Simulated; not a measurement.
# MgSiH2 (singlet): one geometry, many settings at distance Si1–H3 = 3.362 Å

What do other methods and options give for MgSiH2 (singlet) at this geometry, and how long do they take?

The runs use an electronic-structure code, Gaussian basis; the settings change from run to run.

38 further runs of the same task are left out: 16 for a known fault of the program, 18 that didn't finish, 4 set aside as unsound or not needed. Runs told in other sessions of the task aren't counted.

## 1. The geometry

The geometry derives from a PBE0/def2-TZVP stationary point (not a proven minimum). One bond is set to the value named and the two fragments are kept rigid.

4 atoms, charge 0, spin multiplicity 1.

Atoms are counted from 1 here; the program's logs count them from 0.

Bond lengths: Si1–Mg2 2.671 Å, Mg2–H4 1.719 Å. Angles: Si1–Mg2–H4 177.9°.

As a file:

```
Si    0.0000   -0.1097    1.2738
Mg    0.0000   -0.0079   -1.3952
H     0.0000    3.2523    1.2630
H     0.0000   -0.0068   -3.1138
```

## 2. MP2 on RHF/cc-pVDZ

File in.yaml:

```yaml
crystal:
  periodic: [false, false, false]
  atoms:
    - {symbol: Si, position_ang: [0.000000, -0.109657, 1.273786]}
    - {symbol: Mg, position_ang: [0.000000, -0.007880, -1.395166]}
    - {symbol: H, position_ang: [0.000000, 3.252326, 1.263049]}
    - {symbol: H, position_ang: [0.000000, -0.006798, -3.113781]}
basis:
  gaussian: {orbitals: cc-pVDZ}
magnetization: {spin_polarized: false}
correlation: {method: mp2, electrons: valence}
accuracy: high
```

The run is started by

```
> dft run in.yaml --threads 1 --pin off --events-out ev --progress --plain --max-ram 2393MiB
```

Output:

```text
Functional definition: HF
  name "HF"
  cite "Fock, Z. Phys. 61, 126 (1930) doi:10.1007/BF01340294"
  parent pbe
  exchange = exact_x
  correlation = 0
933 factors; integrals over basis functions are off by at most 3.3e-9 eV
mean field evaluation 1: about -13316.0888 eV, gradient 1.7e1 eV
mean field evaluation 2: about -13316.1184 eV, gradient 1.7e1 eV
mean field evaluation 4: about -13318.7942 eV, gradient 2.2e0 eV
mean field evaluation 8: about -13318.8602 eV, gradient 1.6e-3 eV
mean field evaluation 16: about -13311.5982 eV, gradient 1.2e1 eV
mean field -13318.86022329 eV, -489.4590853584 hartree, gradient 6.4e-8 eV, S^2 0.000000; 1 other end points of the search recorded, 0 dependent functions left out; unrestricted orbitals would lower it
mean field evaluation 32: about -13321.0779 eV, gradient 3.8e-2 eV
unrestricted determinant -13321.07791937 eV, -489.5405841859 hartree, S^2 1.7103
6 core orbitals not correlated: weight in the atoms' cores, before any rotation towards them, 1.000 or more for the frozen orbitals, at most 0.000 for the correlated occupied ones
reference -13318.86022329 eV, -489.4590853584 hartree; 8, 8 occupied and 32, 32 virtual orbitals, 933 factors
second order -3.58763746 eV of doubles, -0.00000000 eV of singles
Total energy: -13322.44786076 eV, -489.5909286034 hartree
```

Wall time 1.1 s (1 thread of Arm Neoverse V1, shared host).

## 3. MP2 on UHF/6-31G*

in.yaml: that of step 2 with these lines changed.

```diff
@@ -8,5 +8,4 @@
 basis:
-  gaussian: {orbitals: cc-pVDZ}
-magnetization: {spin_polarized: false}
+  gaussian: {orbitals: "6-31G*"}
+magnetization: {spin_polarized: true, initial_magnetization: 0}
 correlation: {method: mp2, electrons: valence}
-accuracy: high
```

The command is unchanged.

Output:

```text
Functional definition: HF
  name "HF"
  cite "Fock, Z. Phys. 61, 126 (1930) doi:10.1007/BF01340294"
  parent pbe
  exchange = exact_x
  correlation = 0
368 factors; integrals over basis functions are off by at most 6.4e-4 eV
mean field evaluation 1: about -13315.1342 eV, gradient 1.2e1 eV
mean field evaluation 2: about -13315.1744 eV, gradient 1.2e1 eV
mean field evaluation 4: about -13317.8110 eV, gradient 1.5e0 eV
mean field evaluation 8: about -13317.8773 eV, gradient 1.4e-1 eV
mean field evaluation 16: about -13318.2710 eV, gradient 2.5e0 eV
mean field evaluation 32: about -13320.1671 eV, gradient 1.5e-6 eV
mean field evaluation 64: about -13315.1342 eV, gradient 1.2e1 eV
mean field evaluation 96: about -13319.5433 eV, gradient 7.5e-2 eV
mean field evaluation 128: about -13320.1065 eV, gradient 1.1e-1 eV
mean field evaluation 160: about -13319.8975 eV, gradient 3.6e-1 eV
mean field evaluation 192: about -13320.1670 eV, gradient 4.6e-2 eV
mean field evaluation 224: about -13319.8705 eV, gradient 4.3e0 eV
mean field evaluation 256: about -13320.1632 eV, gradient 8.6e-2 eV
mean field evaluation 288: about -13320.1652 eV, gradient 1.0e-1 eV
mean field evaluation 320: about -13316.8772 eV, gradient 8.4e0 eV
mean field evaluation 352: about -13320.1124 eV, gradient 9.8e-4 eV
mean field -13320.16707183 eV, -489.5071111562 hartree, gradient 2.4e-6 eV, S^2 1.684467; 25 other end points of the search recorded, 0 dependent functions left out
6 core orbitals not correlated: weight in the atoms' cores, before any rotation towards them, 1.000 or more for the frozen orbitals, at most 0.000 for the correlated occupied ones
reference -13320.16707183 eV, -489.5071111562 hartree; 8, 8 occupied and 28, 28 virtual orbitals, 368 factors
second order -2.06827950 eV of doubles, -0.00000000 eV of singles
Total energy: -13322.23535133 eV, -489.5831190260 hartree
```

Wall time 2.7 s (1 thread of Arm Neoverse V1, shared host).

From the report: ⟨S²⟩ of the determinant 1.684 (pure singlet: 0.00). The determinant of MP2 (⟨S²⟩ 1.68) is far from a pure spin state, so its energy mixes those of several spin states; that is harmless only where they are near-degenerate.

## 4. CCSD(T) on RHF/def2-SVP

in.yaml: that of step 3 with these lines changed.

```diff
@@ -8,4 +8,4 @@
 basis:
-  gaussian: {orbitals: "6-31G*"}
-magnetization: {spin_polarized: true, initial_magnetization: 0}
-correlation: {method: mp2, electrons: valence}
+  gaussian: {orbitals: def2-SVP}
+magnetization: {spin_polarized: false}
+correlation: {method: ccsd_t, electrons: outside_noble_gas}
```

Launched as before.

Output:

```text
Functional definition: HF
  name "HF"
  cite "Fock, Z. Phys. 61, 126 (1930) doi:10.1007/BF01340294"
  parent pbe
  exchange = exact_x
  correlation = 0
414 factors; integrals over basis functions are off by at most 6.4e-4 eV
mean field evaluation 1: about -13311.4247 eV, gradient 1.7e1 eV
mean field evaluation 2: about -13311.4381 eV, gradient 1.7e1 eV
mean field evaluation 4: about -13314.2088 eV, gradient 2.2e0 eV
mean field evaluation 8: about -13314.2749 eV, gradient 1.2e-3 eV
mean field evaluation 16: about -13314.2566 eV, gradient 1.9e-1 eV
mean field evaluation 32: about -13311.4686 eV, gradient 3.8e0 eV
mean field -13314.27486648 eV, -489.2905766035 hartree, gradient 2.0e-6 eV, S^2 0.000000; 0 other end points of the search recorded, 0 dependent functions left out; unrestricted orbitals would lower it
mean field evaluation 64: about -13316.4996 eV, gradient 2.3e-4 eV
mean field evaluation 96: about -13315.4571 eV, gradient 3.0e0 eV
mean field evaluation 128: about -13314.2749 eV, gradient 3.9e-4 eV
mean field evaluation 160: about -13316.4775 eV, gradient 1.1e0 eV
mean field evaluation 192: about -13316.4979 eV, gradient 4.0e-2 eV
mean field evaluation 224: about -13316.4996 eV, gradient 4.9e-4 eV
mean field evaluation 256: about -13316.1340 eV, gradient 2.3e-1 eV
mean field evaluation 288: about -13316.4327 eV, gradient 5.6e-3 eV
unrestricted determinant -13316.49959425 eV, -489.3723338411 hartree, S^2 1.7076
10 core orbitals not correlated: weight in the atoms' cores, before any rotation towards them, 1.000 or more for the frozen orbitals, at most 0.000 for the correlated occupied ones
reference -13314.27486648 eV, -489.2905766035 hartree; 4, 4 occupied and 32, 32 virtual orbitals, 414 factors
second order -3.42251362 eV of doubles, -0.00000000 eV of singles
cycle   1  -4.04041648 eV  change   -8.8e-1 eV  update   1.6e-1
cycle   2  -4.82376668 eV  change   -7.8e-1 eV  update   1.0e-1
cycle   3  -5.09503320 eV  change   -2.7e-1 eV  update   5.9e-2
cycle   4  -5.05060712 eV  change    4.4e-2 eV  update   2.4e-2
cycle   5  -5.10343257 eV  change   -5.3e-2 eV  update   1.3e-2
cycle   6  -5.09033759 eV  change    1.3e-2 eV  update   4.9e-3
cycle   7  -5.09064235 eV  change   -3.0e-4 eV  update   2.0e-3
cycle   8  -5.09584588 eV  change   -5.2e-3 eV  update   9.1e-4
cycle   9  -5.09437630 eV  change    1.5e-3 eV  update   6.1e-4
cycle  10  -5.09411992 eV  change    2.6e-4 eV  update   2.3e-4
cycle  11  -5.09437474 eV  change   -2.5e-4 eV  update   1.4e-4
cycle  12  -5.09422723 eV  change    1.5e-4 eV  update   7.5e-5
cycle  13  -5.09425662 eV  change   -2.9e-5 eV  update   3.2e-5
cycle  14  -5.09425679 eV  change   -1.7e-7 eV  update   1.5e-5
cycle  15  -5.09425594 eV  change    8.5e-7 eV  update   9.7e-6
cycle  16  -5.09425990 eV  change   -4.0e-6 eV  update   6.4e-6
perturbative correction -0.41025064 eV, -0.0150764331 hartree
WARN: these amplitudes may be one of several solutions (largest doubles amplitude 0.52, level shift 1.24 eV)
Total energy: -13319.77937702 eV, -489.4928636349 hartree
```

It took 3.2 s on 1 thread of Arm Neoverse V1, shared host.

From the report: correlation -5.5045 eV; T1 0.089; largest double amplitude 0.52. The report flags that the cluster equations may have other roots.

(Continued in part 2 of 2.)
